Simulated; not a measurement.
# AlH (triplet): wB97M-V, HSE06 over a scan of the distance Al1–H2, cc-pVQZ

Aim: run AlH (triplet) with these functionals over a scan of the distance Al1–H2, and hold them against the top wave-function level at the same points.

Program: an electronic-structure code, Gaussian basis. Level of theory: cc-pVQZ, all electrons in the functionals. These are calculated values, not measurements.

Plan: wB97M-V, HSE06, at 1.289 Å; 1.455 Å; 1.605 Å; 1.763 Å; 1.946 Å; 2.165 Å; 2.567 Å; 3.029 Å; 3.574 Å; 4.227 Å; 5.575 Å.

17 further runs of the same task are left out: 4 for a known fault of the program, 10 that didn't finish, 3 set aside as unsound or not needed.

## (1) The geometry

The geometry derives from a PBE0/def2-TZVP stationary point (not a proven minimum). One bond is set to the value named and the two fragments are kept rigid.

2 atoms, charge 0, spin multiplicity 3.

Atoms are counted from 1 here; the program's logs count them from 0.

Bond lengths: Al1–H2 1.605 Å.

No dispersion term is added; wB97M-V holds VV10 nonlocal correlation. HSE06 is the plane-wave form.

The geometry shown and the zero of energy belong to the point 1.605 Å. The yardstick, FCI, and other wave-function levels (R restricted, U unrestricted, valence and pair active spaces) come from earlier runs.

## (2) wB97M-V, 1.289 Å

in.yaml

```yaml
crystal:
  periodic: [false, false, false]
  atoms:
    - {symbol: Al, position_ang: [0.000000, 0.000000, 0.000000]}
    - {symbol: H, position_ang: [0.000000, 0.000000, 1.289000]}
basis:
  gaussian: {orbitals: cc-pVQZ}
magnetization: {spin_polarized: true, initial_magnetization: 2}
hamiltonian: {xc: {name: wB97M-V}}
output: {orbitals: {seedname: orbitals}}
```

The run is started by

```sh
dft run in.yaml --threads 1 --pin off --events-out ev --progress --plain --max-ram 2393MiB
```

The log of the run, shortened:

```text
Functional definition: wB97M-V
  name "wB97M-V"
  cite "Mardirossian & Head-Gordon, J. Chem. Phys. 144, 214110 (2016) doi:10.1063/1.4952647"
  cite "Becke, J. Chem. Phys. 107, 8554 (1997) doi:10.1063/1.475007"
  cite "Vydrov & Van Voorhis, J. Chem. Phys. 133, 244103 (2010) doi:10.1063/1.3521275"
  # Of w^i u^j: cxij and so on, Table III.
[...]
  gx(w, u) = 1 - cx + cx01*u + cx10*w
  gss(w, u) = css00 + css04*u^4 + css10*w + css20*w^2 + css43*w^4*u^3
  gos(w, u) = cos00 + cos10*w + (cos20 + cos21*u)*w^2 + (cos60 + cos61*u)*w^6
[...]
      + integral(e_c_pw_mod_opposite_spin*gos(b97_w_opposite, b97_u_opposite)) + vv10(b, c)
362 factors; their error is unknown
116 factors; integrals over basis functions are off by at most 5.7e-5 eV
[...]
mean field -6608.52618187 eV, -242.8588577639 hartree, gradient 2.7e-5 eV, S^2 2.001105; 0 other end points of the search recorded, 0 dependent functions left out
reference -6608.52621849 eV, -242.8588591095 hartree; 8, 6 occupied and 81, 83 virtual orbitals, 362 factors
Total energy: -6608.52621849 eV, -242.8588591095 hartree
```

It took 3.6 s on 1 thread of Arm Neoverse V1, shared host.

From the report: ⟨S²⟩ of the determinant 2.001 (pure triplet: 2.00).

## (3) wB97M-V, 1.455 Å

Changes to in.yaml since step 2:

```diff
@@ -4,3 +4,3 @@
     - {symbol: Al, position_ang: [0.000000, 0.000000, 0.000000]}
-    - {symbol: H, position_ang: [0.000000, 0.000000, 1.289000]}
+    - {symbol: H, position_ang: [0.000000, 0.000000, 1.455000]}
 basis:
```

Launched as before.

The log of the run, shortened:

```text
Functional definition: wB97M-V
  name "wB97M-V"
  cite "Mardirossian & Head-Gordon, J. Chem. Phys. 144, 214110 (2016) doi:10.1063/1.4952647"
  cite "Becke, J. Chem. Phys. 107, 8554 (1997) doi:10.1063/1.475007"
  cite "Vydrov & Van Voorhis, J. Chem. Phys. 133, 244103 (2010) doi:10.1063/1.3521275"
  # Of w^i u^j: cxij and so on, Table III.
[...]
  gx(w, u) = 1 - cx + cx01*u + cx10*w
  gss(w, u) = css00 + css04*u^4 + css10*w + css20*w^2 + css43*w^4*u^3
  gos(w, u) = cos00 + cos10*w + (cos20 + cos21*u)*w^2 + (cos60 + cos61*u)*w^6
[...]
      + integral(e_c_pw_mod_opposite_spin*gos(b97_w_opposite, b97_u_opposite)) + vv10(b, c)
362 factors; their error is unknown
116 factors; integrals over basis functions are off by at most 5.7e-5 eV
[...]
mean field -6609.26671889 eV, -242.8860719973 hartree, gradient 7.2e-5 eV, S^2 2.001795; 0 other end points of the search recorded, 0 dependent functions left out
reference -6609.26675589 eV, -242.8860733572 hartree; 8, 6 occupied and 81, 83 virtual orbitals, 362 factors
Total energy: -6609.26675589 eV, -242.8860733572 hartree
```

Run time: 3.6 s. Hardware: 1 thread of Arm Neoverse V1, shared host.

From the report: ⟨S²⟩ of the determinant 2.002 (pure triplet: 2.00).

## (4) wB97M-V, 1.605 Å

Changes to in.yaml since step 3:

```diff
@@ -4,3 +4,3 @@
     - {symbol: Al, position_ang: [0.000000, 0.000000, 0.000000]}
-    - {symbol: H, position_ang: [0.000000, 0.000000, 1.455000]}
+    - {symbol: H, position_ang: [0.000000, 0.000000, 1.604550]}
 basis:
```

Same command.

The log of the run, shortened:

```text
Functional definition: wB97M-V
  name "wB97M-V"
  cite "Mardirossian & Head-Gordon, J. Chem. Phys. 144, 214110 (2016) doi:10.1063/1.4952647"
  cite "Becke, J. Chem. Phys. 107, 8554 (1997) doi:10.1063/1.475007"
  cite "Vydrov & Van Voorhis, J. Chem. Phys. 133, 244103 (2010) doi:10.1063/1.3521275"
  # Of w^i u^j: cxij and so on, Table III.
[...]
  gx(w, u) = 1 - cx + cx01*u + cx10*w
  gss(w, u) = css00 + css04*u^4 + css10*w + css20*w^2 + css43*w^4*u^3
  gos(w, u) = cos00 + cos10*w + (cos20 + cos21*u)*w^2 + (cos60 + cos61*u)*w^6
[...]
      + integral(e_c_pw_mod_opposite_spin*gos(b97_w_opposite, b97_u_opposite)) + vv10(b, c)
362 factors; their error is unknown
116 factors; integrals over basis functions are off by at most 5.7e-5 eV
[...]
mean field -6609.40808668 eV, -242.8912671676 hartree, gradient 2.9e-5 eV, S^2 2.003228; 0 other end points of the search recorded, 0 dependent functions left out
reference -6609.40812388 eV, -242.8912685350 hartree; 8, 6 occupied and 81, 83 virtual orbitals, 362 factors
Total energy: -6609.40812388 eV, -242.8912685350 hartree
```

Wall time 4 s (1 thread of Arm Neoverse V1, shared host).

From the report: ⟨S²⟩ of the determinant 2.003 (pure triplet: 2.00).

## (5) wB97M-V, 1.763 Å

in.yaml

```yaml
crystal:
  periodic: [false, false, false]
  atoms:
    - {symbol: Al, position_ang: [0.000000, 0.000000, 0.000000]}
    - {symbol: H, position_ang: [0.000000, 0.000000, 1.763000]}
basis:
  gaussian: {orbitals: cc-pVQZ}
magnetization: {spin_polarized: true, initial_magnetization: 2}
hamiltonian: {xc: {name: wB97M-V}}
output: {forces: true, orbitals: {seedname: orbitals}}
```

Same command.

The log of the run, shortened:

```text
Functional definition: wB97M-V
  name "wB97M-V"
  cite "Mardirossian & Head-Gordon, J. Chem. Phys. 144, 214110 (2016) doi:10.1063/1.4952647"
  cite "Becke, J. Chem. Phys. 107, 8554 (1997) doi:10.1063/1.475007"
  cite "Vydrov & Van Voorhis, J. Chem. Phys. 133, 244103 (2010) doi:10.1063/1.3521275"
  # Of w^i u^j: cxij and so on, Table III.
[...]
  gx(w, u) = 1 - cx + cx01*u + cx10*w
  gss(w, u) = css00 + css04*u^4 + css10*w + css20*w^2 + css43*w^4*u^3
  gos(w, u) = cos00 + cos10*w + (cos20 + cos21*u)*w^2 + (cos60 + cos61*u)*w^6
[...]
      + integral(e_c_pw_mod_opposite_spin*gos(b97_w_opposite, b97_u_opposite)) + vv10(b, c)
362 factors; their error is unknown
116 factors; integrals over basis functions are off by at most 6.2e-5 eV
[...]
mean field -6609.28740468 eV, -242.8868321859 hartree, gradient 3.9e-5 eV, S^2 2.006341; 0 other end points of the search recorded, 0 dependent functions left out
[...]
reference -6609.28744206 eV, -242.8868335599 hartree; 8, 6 occupied and 81, 83 virtual orbitals, 362 factors
Total energy: -6609.28744206 eV, -242.8868335599 hartree
Atom 0 at     0.000000     0.000000     0.000000 Å, force     0.000000    -0.000000     1.257274 eV/Å
Atom 1 at     0.000000     0.000000     1.763000 Å, force    -0.000000    -0.000000    -1.257274 eV/Å
Dipole moment:    -0.000000     0.000000    -0.149015 e Å
```

It took 4.2 s on 1 thread of Arm Neoverse V1, shared host.

From the report: ⟨S²⟩ of the determinant 2.006 (pure triplet: 2.00).

From 1.605 Å: +2.8 kcal/mol.

## (6) wB97M-V, 1.946 Å

in.yaml

```yaml
crystal:
  periodic: [false, false, false]
  atoms:
    - {symbol: Al, position_ang: [0.000000, 0.000000, 0.000000]}
    - {symbol: H, position_ang: [0.000000, 0.000000, 1.946000]}
basis:
  gaussian: {orbitals: cc-pVQZ}
magnetization: {spin_polarized: true, initial_magnetization: 2}
hamiltonian: {xc: {name: wB97M-V}}
output: {orbitals: {seedname: orbitals}}
```

Same command.

The log of the run, shortened:

```text
Functional definition: wB97M-V
  name "wB97M-V"
  cite "Mardirossian & Head-Gordon, J. Chem. Phys. 144, 214110 (2016) doi:10.1063/1.4952647"
  cite "Becke, J. Chem. Phys. 107, 8554 (1997) doi:10.1063/1.475007"
  cite "Vydrov & Van Voorhis, J. Chem. Phys. 133, 244103 (2010) doi:10.1063/1.3521275"
  # Of w^i u^j: cxij and so on, Table III.
[...]
  gx(w, u) = 1 - cx + cx01*u + cx10*w
  gss(w, u) = css00 + css04*u^4 + css10*w + css20*w^2 + css43*w^4*u^3
  gos(w, u) = cos00 + cos10*w + (cos20 + cos21*u)*w^2 + (cos60 + cos61*u)*w^6
[...]
      + integral(e_c_pw_mod_opposite_spin*gos(b97_w_opposite, b97_u_opposite)) + vv10(b, c)
362 factors; their error is unknown
116 factors; integrals over basis functions are off by at most 1.1e-4 eV
[...]
mean field -6609.01316639 eV, -242.8767541148 hartree, gradient 4.1e-5 eV, S^2 2.012310; 0 other end points of the search recorded, 0 dependent functions left out
reference -6609.01320382 eV, -242.8767554905 hartree; 8, 6 occupied and 81, 83 virtual orbitals, 362 factors
Total energy: -6609.01320382 eV, -242.8767554905 hartree
```

It took 3.7 s on 1 thread of Arm Neoverse V1, shared host.

From the report: ⟨S²⟩ of the determinant 2.012 (pure triplet: 2.00).

From 1.605 Å: +9.1 kcal/mol.

## (7) wB97M-V, 2.165 Å

Changes to in.yaml since step 6:

```diff
@@ -4,3 +4,3 @@
     - {symbol: Al, position_ang: [0.000000, 0.000000, 0.000000]}
-    - {symbol: H, position_ang: [0.000000, 0.000000, 1.946000]}
+    - {symbol: H, position_ang: [0.000000, 0.000000, 2.165000]}
 basis:
```

The command is unchanged.

The log of the run, shortened:

```text
Functional definition: wB97M-V
  name "wB97M-V"
  cite "Mardirossian & Head-Gordon, J. Chem. Phys. 144, 214110 (2016) doi:10.1063/1.4952647"
  cite "Becke, J. Chem. Phys. 107, 8554 (1997) doi:10.1063/1.475007"
  cite "Vydrov & Van Voorhis, J. Chem. Phys. 133, 244103 (2010) doi:10.1063/1.3521275"
  # Of w^i u^j: cxij and so on, Table III.
[...]
  gx(w, u) = 1 - cx + cx01*u + cx10*w
  gss(w, u) = css00 + css04*u^4 + css10*w + css20*w^2 + css43*w^4*u^3
  gos(w, u) = cos00 + cos10*w + (cos20 + cos21*u)*w^2 + (cos60 + cos61*u)*w^6
[...]
      + integral(e_c_pw_mod_opposite_spin*gos(b97_w_opposite, b97_u_opposite)) + vv10(b, c)
362 factors; their error is unknown
116 factors; integrals over basis functions are off by at most 2.3e-4 eV
[...]
mean field -6608.68896142 eV, -242.8648398020 hartree, gradient 3.9e-5 eV, S^2 2.017527; 0 other end points of the search recorded, 0 dependent functions left out
reference -6608.68899860 eV, -242.8648411682 hartree; 8, 6 occupied and 81, 83 virtual orbitals, 362 factors
Total energy: -6608.68899860 eV, -242.8648411682 hartree
```

Wall time 4.6 s (1 thread of Arm Neoverse V1, shared host).

From the report: ⟨S²⟩ of the determinant 2.018 (pure triplet: 2.00).

From 1.605 Å: +16.6 kcal/mol.

## (8) wB97M-V, 2.567 Å

Changes to in.yaml since step 7:

```diff
@@ -4,3 +4,3 @@
     - {symbol: Al, position_ang: [0.000000, 0.000000, 0.000000]}
-    - {symbol: H, position_ang: [0.000000, 0.000000, 2.165000]}
+    - {symbol: H, position_ang: [0.000000, 0.000000, 2.567000]}
 basis:
```

Launched as before.

The log of the run, shortened:

```text
Functional definition: wB97M-V
  name "wB97M-V"
  cite "Mardirossian & Head-Gordon, J. Chem. Phys. 144, 214110 (2016) doi:10.1063/1.4952647"
  cite "Becke, J. Chem. Phys. 107, 8554 (1997) doi:10.1063/1.475007"
  cite "Vydrov & Van Voorhis, J. Chem. Phys. 133, 244103 (2010) doi:10.1063/1.3521275"
  # Of w^i u^j: cxij and so on, Table III.
[...]
  gx(w, u) = 1 - cx + cx01*u + cx10*w
  gss(w, u) = css00 + css04*u^4 + css10*w + css20*w^2 + css43*w^4*u^3
  gos(w, u) = cos00 + cos10*w + (cos20 + cos21*u)*w^2 + (cos60 + cos61*u)*w^6
[...]
      + integral(e_c_pw_mod_opposite_spin*gos(b97_w_opposite, b97_u_opposite)) + vv10(b, c)
362 factors; their error is unknown
116 factors; integrals over basis functions are off by at most 4.3e-4 eV
[...]
mean field -6608.37411542 eV, -242.8532694250 hartree, gradient 3.6e-5 eV, S^2 2.008615; 1 other end points of the search recorded, 0 dependent functions left out
reference -6608.37415234 eV, -242.8532707817 hartree; 8, 6 occupied and 81, 83 virtual orbitals, 362 factors
Total energy: -6608.37415234 eV, -242.8532707817 hartree
```

Run time: 8.5 s. Hardware: 1 thread of Arm Neoverse V1, shared host.

From the report: ⟨S²⟩ of the determinant 2.009 (pure triplet: 2.00).

From 1.605 Å: +23.8 kcal/mol.

## (9) wB97M-V, 3.029 Å

in.yaml

```yaml
crystal:
  periodic: [false, false, false]
  atoms:
    - {symbol: Al, position_ang: [0.000000, 0.000000, 0.000000]}
    - {symbol: H, position_ang: [0.000000, 0.000000, 3.029000]}
basis:
  gaussian: {orbitals: cc-pVQZ}
magnetization: {spin_polarized: true, initial_magnetization: 2}
hamiltonian: {xc: {name: wB97M-V}}
output: {forces: true, orbitals: {seedname: orbitals}}
```

Launched as before.

The log of the run, shortened:

```text
Functional definition: wB97M-V
  name "wB97M-V"
  cite "Mardirossian & Head-Gordon, J. Chem. Phys. 144, 214110 (2016) doi:10.1063/1.4952647"
  cite "Becke, J. Chem. Phys. 107, 8554 (1997) doi:10.1063/1.475007"
  cite "Vydrov & Van Voorhis, J. Chem. Phys. 133, 244103 (2010) doi:10.1063/1.3521275"
  # Of w^i u^j: cxij and so on, Table III.
[...]
  gx(w, u) = 1 - cx + cx01*u + cx10*w
  gss(w, u) = css00 + css04*u^4 + css10*w + css20*w^2 + css43*w^4*u^3
  gos(w, u) = cos00 + cos10*w + (cos20 + cos21*u)*w^2 + (cos60 + cos61*u)*w^6
[...]
      + integral(e_c_pw_mod_opposite_spin*gos(b97_w_opposite, b97_u_opposite)) + vv10(b, c)
362 factors; their error is unknown
116 factors; integrals over basis functions are off by at most 4.5e-4 eV
[...]
mean field -6608.28525901 eV, -242.8500040121 hartree, gradient 2.0e-5 eV, S^2 2.002529; 1 other end points of the search recorded, 0 dependent functions left out
[...]
reference -6608.28529684 eV, -242.8500054021 hartree; 8, 6 occupied and 81, 83 virtual orbitals, 362 factors
Total energy: -6608.28529684 eV, -242.8500054021 hartree
Atom 0 at     0.000000     0.000000     0.000000 Å, force    -0.000000     0.000000     0.082183 eV/Å
Atom 1 at     0.000000     0.000000     3.029000 Å, force    -0.000000     0.000000    -0.082183 eV/Å
Dipole moment:    -0.000000    -0.000000     0.021563 e Å
```

It took 13 s on 1 thread of Arm Neoverse V1, shared host.

From the report: ⟨S²⟩ of the determinant 2.003 (pure triplet: 2.00).

From 1.605 Å: +25.9 kcal/mol.

## (10) wB97M-V, 3.574 Å

in.yaml

```yaml
crystal:
  periodic: [false, false, false]
  atoms:
    - {symbol: Al, position_ang: [0.000000, 0.000000, 0.000000]}
    - {symbol: H, position_ang: [0.000000, 0.000000, 3.574000]}
basis:
  gaussian: {orbitals: cc-pVQZ}
magnetization: {spin_polarized: true, initial_magnetization: 2}
hamiltonian: {xc: {name: wB97M-V}}
output: {orbitals: {seedname: orbitals}}
```

The command is unchanged.

The log of the run, shortened:

```text
Functional definition: wB97M-V
  name "wB97M-V"
  cite "Mardirossian & Head-Gordon, J. Chem. Phys. 144, 214110 (2016) doi:10.1063/1.4952647"
  cite "Becke, J. Chem. Phys. 107, 8554 (1997) doi:10.1063/1.475007"
  cite "Vydrov & Van Voorhis, J. Chem. Phys. 133, 244103 (2010) doi:10.1063/1.3521275"
  # Of w^i u^j: cxij and so on, Table III.
[...]
  gx(w, u) = 1 - cx + cx01*u + cx10*w
  gss(w, u) = css00 + css04*u^4 + css10*w + css20*w^2 + css43*w^4*u^3
  gos(w, u) = cos00 + cos10*w + (cos20 + cos21*u)*w^2 + (cos60 + cos61*u)*w^6
[...]
      + integral(e_c_pw_mod_opposite_spin*gos(b97_w_opposite, b97_u_opposite)) + vv10(b, c)
362 factors; their error is unknown
116 factors; integrals over basis functions are off by at most 4.1e-4 eV
[...]
mean field -6608.26758336 eV, -242.8493544439 hartree, gradient 2.2e-6 eV, S^2 2.001424; 1 other end points of the search recorded, 0 dependent functions left out
reference -6608.26762326 eV, -242.8493559099 hartree; 8, 6 occupied and 81, 83 virtual orbitals, 362 factors
Total energy: -6608.26762326 eV, -242.8493559099 hartree
```

It took 13 s on 1 thread of Arm Neoverse V1, shared host.

From the report: ⟨S²⟩ of the determinant 2.001 (pure triplet: 2.00).

From 1.605 Å: +26.3 kcal/mol.

## (11) wB97M-V, 4.227 Å

in.yaml

```yaml
crystal:
  periodic: [false, false, false]
  atoms:
    - {symbol: Al, position_ang: [0.000000, 0.000000, 0.000000]}
    - {symbol: H, position_ang: [0.000000, 0.000000, 4.227000]}
basis:
  gaussian: {orbitals: cc-pVQZ}
magnetization: {spin_polarized: true, initial_magnetization: 2}
hamiltonian: {xc: {name: wB97M-V}}
output: {forces: true, orbitals: {seedname: orbitals}}
```

The command is unchanged.

The log of the run, shortened:

```text
Functional definition: wB97M-V
  name "wB97M-V"
  cite "Mardirossian & Head-Gordon, J. Chem. Phys. 144, 214110 (2016) doi:10.1063/1.4952647"
  cite "Becke, J. Chem. Phys. 107, 8554 (1997) doi:10.1063/1.475007"
  cite "Vydrov & Van Voorhis, J. Chem. Phys. 133, 244103 (2010) doi:10.1063/1.3521275"
  # Of w^i u^j: cxij and so on, Table III.
[...]
  gx(w, u) = 1 - cx + cx01*u + cx10*w
  gss(w, u) = css00 + css04*u^4 + css10*w + css20*w^2 + css43*w^4*u^3
  gos(w, u) = cos00 + cos10*w + (cos20 + cos21*u)*w^2 + (cos60 + cos61*u)*w^6
[...]
      + integral(e_c_pw_mod_opposite_spin*gos(b97_w_opposite, b97_u_opposite)) + vv10(b, c)
362 factors; their error is unknown
116 factors; integrals over basis functions are off by at most 4.7e-4 eV
[...]
mean field -6608.26900185 eV, -242.8494065722 hartree, gradient 7.4e-8 eV, S^2 2.001304; 1 other end points of the search recorded, 0 dependent functions left out
[...]
reference -6608.26904227 eV, -242.8494080579 hartree; 8, 6 occupied and 81, 83 virtual orbitals, 362 factors
Total energy: -6608.26904227 eV, -242.8494080579 hartree
Atom 0 at     0.000000     0.000000     0.000000 Å, force     0.000000    -0.000000    -0.001328 eV/Å
Atom 1 at     0.000000     0.000000     4.227000 Å, force     0.000000     0.000000     0.001328 eV/Å
Dipole moment:    -0.000000     0.000000     0.010335 e Å
```

Run time: 37 s. Hardware: 1 thread of Arm Neoverse V1, shared host.

From the report: ⟨S²⟩ of the determinant 2.001 (pure triplet: 2.00).

From 1.605 Å: +26.3 kcal/mol.

## (12) wB97M-V, 5.575 Å

Changes to in.yaml since step 11:

```diff
@@ -4,3 +4,3 @@
     - {symbol: Al, position_ang: [0.000000, 0.000000, 0.000000]}
-    - {symbol: H, position_ang: [0.000000, 0.000000, 4.227000]}
+    - {symbol: H, position_ang: [0.000000, 0.000000, 5.575000]}
 basis:
```

The command is unchanged.

The log of the run, shortened:

```text
Functional definition: wB97M-V
  name "wB97M-V"
  cite "Mardirossian & Head-Gordon, J. Chem. Phys. 144, 214110 (2016) doi:10.1063/1.4952647"
  cite "Becke, J. Chem. Phys. 107, 8554 (1997) doi:10.1063/1.475007"
  cite "Vydrov & Van Voorhis, J. Chem. Phys. 133, 244103 (2010) doi:10.1063/1.3521275"
  # Of w^i u^j: cxij and so on, Table III.
[...]
  gx(w, u) = 1 - cx + cx01*u + cx10*w
  gss(w, u) = css00 + css04*u^4 + css10*w + css20*w^2 + css43*w^4*u^3
  gos(w, u) = cos00 + cos10*w + (cos20 + cos21*u)*w^2 + (cos60 + cos61*u)*w^6
[...]
      + integral(e_c_pw_mod_opposite_spin*gos(b97_w_opposite, b97_u_opposite)) + vv10(b, c)
362 factors; their error is unknown
116 factors; integrals over basis functions are off by at most 5.9e-4 eV
[...]
mean field -6608.26682920 eV, -242.8493267290 hartree, gradient 3.2e-10 eV, S^2 2.001290; 1 other end points of the search recorded, 0 dependent functions left out
[...]
reference -6608.26687444 eV, -242.8493283917 hartree; 8, 6 occupied and 81, 83 virtual orbitals, 362 factors
Total energy: -6608.26687444 eV, -242.8493283917 hartree
Atom 0 at     0.000000     0.000000     0.000000 Å, force    -0.000000     0.000000     0.002218 eV/Å
Atom 1 at     0.000000     0.000000     5.575000 Å, force    -0.000000    -0.000000    -0.002218 eV/Å
Dipole moment:     0.000000    -0.000000     0.002988 e Å
```

Run time: 17 s. Hardware: 1 thread of Arm Neoverse V1, shared host.

From the report: ⟨S²⟩ of the determinant 2.001 (pure triplet: 2.00).

From 1.605 Å: +26.3 kcal/mol.

## (13) HSE06, 1.289 Å

in.yaml

```yaml
crystal:
  periodic: [false, false, false]
  atoms:
    - {symbol: Al, position_ang: [0.000000, 0.000000, 0.000000]}
    - {symbol: H, position_ang: [0.000000, 0.000000, 1.289000]}
basis:
  gaussian: {orbitals: cc-pVQZ}
magnetization: {spin_polarized: true, initial_magnetization: 2}
hamiltonian: {xc: {name: HSE06}}
```

Same command.

The log of the run, shortened:

```text
Functional definition: HSE06
  name "HSE06"
  cite "Heyd, Scuseria & Ernzerhof, J. Chem. Phys. 118, 8207 (2003) doi:10.1063/1.1564060"
  cite "Krukau, Vydrov, Izmaylov & Scuseria, J. Chem. Phys. 125, 224106 (2006) doi:10.1063/1.2404663"
  cite "Heyd & Scuseria, J. Chem. Phys. 120, 7274 (2004) doi:10.1063/1.1668634"
  cite "Ernzerhof & Perdew, J. Chem. Phys. 109, 3313 (1998) doi:10.1063/1.476928"
  cite "Perdew, Burke & Ernzerhof, Phys. Rev. Lett. 77, 3865 (1996) doi:10.1103/PhysRevLett.77.3865"
  parent pbe
[...]
  # The whole range is PBE's own exchange, as in plane waves. The composition of these papers is wPBEh.
[...]
385 factors; their error is unknown
37 factors; integrals over basis functions are off by at most 2.0e-5 eV
[...]
mean field -6605.96464538 eV, -242.7647230341 hartree, gradient 3.8e-5 eV, S^2 2.001472; 1 other end points of the search recorded, 0 dependent functions left out
reference -6605.96468575 eV, -242.7647245175 hartree; 8, 6 occupied and 81, 83 virtual orbitals, 385 factors
Total energy: -6605.96468575 eV, -242.7647245175 hartree
```

Wall time 1.6 s (1 thread of Arm Neoverse V1, shared host).

From the report: ⟨S²⟩ of the determinant 2.001 (pure triplet: 2.00).

[end of part 1 of 2]
